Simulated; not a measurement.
We consider rock-salt EuSe, described by r²SCAN (PAW).

Settings: plane-wave cutoff 560 eV, 16×16×16 k mesh, Fermi–Dirac smearing 0.05 eV, spin-polarised with parallel moments, scalar-relativistic PAW data made under PBE.

Cell (relaxed at this level):

```xyz
2
Lattice="0.0000 3.0610 3.0610 3.0610 0.0000 3.0610 3.0610 3.0610 0.0000" Properties=species:S:1:pos:R:3 pbc="T T T"
Eu     0.0000     0.0000     0.0000
Se     3.0610     3.0610     3.0610
```
Starting moments (μB, in the order of the record's atoms Eu Se): 7.0 0.0.

### Question
Give the computed bulk modulus and pressure derivative B′ of the bulk modulus.

### Answer

- bulk modulus = 46.0 GPa
- pressure derivative B′ of the bulk modulus = 4.3

Measured, for comparison: bulk modulus 52 GPa (room temperature, not corrected to a static lattice; as tabulated in arXiv:1003.2039). Computed (rounded) less measured: bulk modulus -12 %.

Note: the magnetic order was assumed, not searched for or taken from measurement; the 4f shell is treated without U or exact exchange, so its levels and filling can be wrong.

Spin–orbit coupling is not included; it can open a gap where bands touch, and shift volumes and moduli.

Computing time: about 21 core-minutes (a rough figure).
